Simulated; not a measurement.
# C4H4N2: one molecule under many settings, part 2 of 2

Gaussian basis; the settings change from run to run. Earlier steps stand in the parts before.

### Step 9. B2GP-PLYP/aug-pcseg-2

Options: finite nuclei, high accuracy.

in.yaml reads:

```yaml
crystal:
  periodic: [false, false, false]
  atoms:
    - {symbol: C, position_ang: [0.712578, -0.360766, -0.804824]}
    - {symbol: C, position_ang: [-0.140176, -1.228163, -0.144025]}
    - {symbol: N, position_ang: [-0.978632, -0.816555, 0.800055]}
    - {symbol: C, position_ang: [-0.951301, 0.481638, 1.074510]}
    - {symbol: N, position_ang: [-0.181540, 1.403950, 0.510432]}
    - {symbol: C, position_ang: [0.649105, 0.970504, -0.430774]}
    - {symbol: H, position_ang: [1.392894, -0.705208, -1.573281]}
    - {symbol: H, position_ang: [-0.153391, -2.289488, -0.377761]}
    - {symbol: H, position_ang: [-1.634300, 0.827424, 1.845888]}
    - {symbol: H, position_ang: [1.284764, 1.716673, -0.900228]}
basis:
  gaussian: {orbitals: aug-pcseg-2, nuclear_model: gaussian}
hamiltonian: {xc: {name: B2GP-PLYP}}
accuracy: high
output: {forces: true}
```

On the command line:

```console
$ dft run in.yaml --threads 4 --pin off --events-out ev --progress --plain --max-ram 10444MiB
```

Standard output:

```text
Functional definition: B2GP-PLYP
  name "B2GP-PLYP"
  cite "Karton, Tarnopolsky, Lamère, Schatz & Martin, J. Phys. Chem. A 112, 12868 (2008) doi:10.1021/jp801805p"
  cite "Becke, Phys. Rev. A 38, 3098 (1988) doi:10.1103/PhysRevA.38.3098"
  cite "Lee, Yang & Parr, Phys. Rev. B 37, 785 (1988) doi:10.1103/PhysRevB.37.785"
  parameter a = 0.65
  parameter c = 0.36
  exchange = (1 - a)*b88_x + a*exact_x
  correlation = (1 - c)*lyp_c + c*(mp2_os + mp2_ss)
5446 factors; integrals over basis functions are off by at most 2.9e-9 eV
mean field evaluation 1: about -7171.4072 eV, gradient 4.5e1 eV
mean field evaluation 2: about -7171.6100 eV, gradient 4.5e1 eV
mean field evaluation 4: about -7176.2351 eV, gradient 4.4e0 eV
mean field evaluation 8: about -7176.2863 eV, gradient 1.5e-1 eV
mean field evaluation 16: about -7176.2864 eV, gradient 7.8e-5 eV
mean field -7176.28639192 eV, -263.7236606413 hartree, gradient 3.7e-8 eV, S^2 0.000000; 0 other end points of the search recorded, 0 dependent functions left out
6 core orbitals not correlated: weight in the atoms' cores, before any rotation towards them, 1.000 or more for the frozen orbitals, at most 0.000 for the correlated occupied ones
reference -7176.28641548 eV, -263.7236615071 hartree; 15, 15 occupied and 347, 347 virtual orbitals, 5446 factors
second order -31.77372339 eV of doubles, -0.00000000 eV of singles
the calculation of the forces begins
Total energy: -7187.72495590 eV, -264.1440201142 hartree
Atom 0 at     0.712578    -0.360766    -0.804824 Å, force     0.136369    -0.069074    -0.154275 eV/Å
Atom 1 at    -0.140176    -1.228163    -0.144025 Å, force     0.106204    -0.389703    -0.198033 eV/Å
Atom 2 at    -0.978632    -0.816555     0.800055 Å, force    -0.109045    -0.094842     0.087816 eV/Å
Atom 3 at    -0.951301     0.481638     1.074510 Å, force    -0.327787     0.165940     0.370390 eV/Å
Atom 4 at    -0.181540     1.403950     0.510432 Å, force    -0.017801     0.159021     0.054839 eV/Å
Atom 5 at     0.649105     0.970504    -0.430774 Å, force     0.310259     0.178853    -0.272254 eV/Å
Atom 6 at     1.392894    -0.705208    -1.573281 Å, force    -0.123693     0.062624     0.139740 eV/Å
Atom 7 at    -0.153391    -2.289488    -0.377761 Å, force     0.004190     0.211318     0.045167 eV/Å
Atom 8 at    -1.634300     0.827424     1.845888 Å, force     0.146806    -0.074295    -0.165624 eV/Å
Atom 9 at     1.284764     1.716673    -0.900228 Å, force    -0.125502    -0.149843     0.092233 eV/Å
Dipole moment:     0.312446    -0.158193    -0.352941 e Å
```

It took 94 s on 4 threads of Intel Xeon Platinum 8488C, shared host; peak memory 4.2 GiB.

Largest force 0.522 eV/Å, dipole 2.39 D.

### Step 10. PBE0-DH/cc-pVDZ

Options: unrestricted orbitals, atoms shaken by 0.15 Å, a grid of angular degree 11.

in.yaml reads:

```yaml
crystal:
  periodic: [false, false, false]
  atoms:
    - {symbol: C, position_ang: [0.687525, -0.256649, -0.876350]}
    - {symbol: C, position_ang: [-0.238032, -1.143526, -0.014548]}
    - {symbol: N, position_ang: [-0.750019, -0.922730, 0.784290]}
    - {symbol: C, position_ang: [-0.759308, 0.588754, 1.165126]}
    - {symbol: N, position_ang: [-0.317599, 1.259496, 0.325673]}
    - {symbol: C, position_ang: [0.893836, 1.201275, -0.378055]}
    - {symbol: H, position_ang: [1.577380, -0.875152, -1.707695]}
    - {symbol: H, position_ang: [-0.116051, -2.165798, -0.445082]}
    - {symbol: H, position_ang: [-1.563681, 0.921207, 1.977870]}
    - {symbol: H, position_ang: [1.336567, 1.798626, -1.002528]}
basis:
  gaussian: {orbitals: cc-pVDZ, final_grid: {core_spheres: 5, valence_spheres: 4, degree: 11}}
magnetization: {spin_polarized: true, initial_magnetization: 0}
hamiltonian: {xc: {name: PBE0-DH}}
```

Same command.

Standard output:

```text
Functional definition: PBE0-DH
  name "PBE0-DH"
  cite "Brémond & Adamo, J. Chem. Phys. 135, 024106 (2011) doi:10.1063/1.3604569"
  cite "Perdew, Burke & Ernzerhof, Phys. Rev. Lett. 77, 3865 (1996) doi:10.1103/PhysRevLett.77.3865"
  parameter a = 1/2
  parameter c = 1/8
  exchange = (1 - a)*pbe_x + a*exact_x
  correlation = (1 - c)*pbe_c + c*(mp2_os + mp2_ss)
974 factors; integrals over basis functions are off by at most 1.0e-3 eV
mean field evaluation 1: about -7162.9427 eV, gradient 3.4e1 eV
mean field evaluation 2: about -7163.1860 eV, gradient 3.4e1 eV
mean field evaluation 4: about -7168.2556 eV, gradient 3.6e0 eV
mean field evaluation 8: about -7168.3337 eV, gradient 2.2e-1 eV
mean field evaluation 16: about -7168.3341 eV, gradient 6.4e-4 eV
mean field evaluation 32: about -7168.3505 eV, gradient 5.6e-6 eV
mean field -7168.35053062 eV, -263.4320231178 hartree, gradient 1.5e-6 eV, S^2 0.177489; 3 other end points of the search recorded, 0 dependent functions left out
6 core orbitals not correlated: weight in the atoms' cores, before any rotation towards them, 1.000 or more for the frozen orbitals, at most 0.000 for the correlated occupied ones
reference -7168.35053856 eV, -263.4320234094 hartree; 15, 15 occupied and 83, 83 virtual orbitals, 974 factors
second order -28.19712194 eV of doubles, -0.00000000 eV of singles
Total energy: -7171.87517880 eV, -263.5615515493 hartree
```

Wall time 2.4 s (4 threads of Intel Xeon Platinum 8488C, shared host); peak memory 0.27 GiB.

⟨S²⟩ 0.177. The spin excess of 0.18 shows a contaminated determinant.

### Step 11. All runs side by side

```csv
level,charge,multiplicity,geometry,functions,energy (eV),time
B2GP-PLYP/6-31++G**,0,1,relaxed,138,-7183.944,4 s
r2SCANh/def2-SVPD,0,1,relaxed,152,-7183.126,1.6 s
r2SCAN50/aug-pcseg-2,0,1,shaken,368,-7170.613,9 s
BHLYP/def2-mTZVPP,0,1,relaxed,144,-7190.539,1.6 s
wPBEh/def2-TZVP,0,1,relaxed,210,-7187.444,2.4 s
r2SCAN/cc-pVDZ,0,1,relaxed,104,-7189.068,0.95 s
RPBE/cc-pVTZ,1,2,relaxed,236,-7186.366,1.4 s
B2GP-PLYP/aug-pcseg-2,0,1,relaxed,368,-7187.725,94 s
PBE0-DH/cc-pVDZ,0,1,shaken,104,-7171.875,2.4 s
```

### Step 12. Outcome

What follows sums up all 2 parts.

| quantity | value |
| --- | --- |
| runs | 9 |
| quickest | r2SCAN/cc-pVDZ, 0.95 s |
| slowest | B2GP-PLYP/aug-pcseg-2, 94 s |
| spread of total energies, same state and geometry | 7.4 eV |
| dipole, same state and geometry | 2.32 to 2.50 D |

**Reading.** B2GP-PLYP/aug-pcseg-2 took 99 times as long as r2SCAN/cc-pVDZ. The jobs differ in tasks and options as well as level. Total energies at one charge and spin differ by 7 eV between levels, so only differences within one level mean anything. At the PBE0-D4/def2-TZVP geometry and in the same state, runs without warnings or point charges leave forces up to 0.76 eV/Å (B2GP-PLYP/6-31++G**), against 65.2 eV/Å where the atoms were moved. At that geometry and state the dipole changes by 8 % between the lowest and highest value.
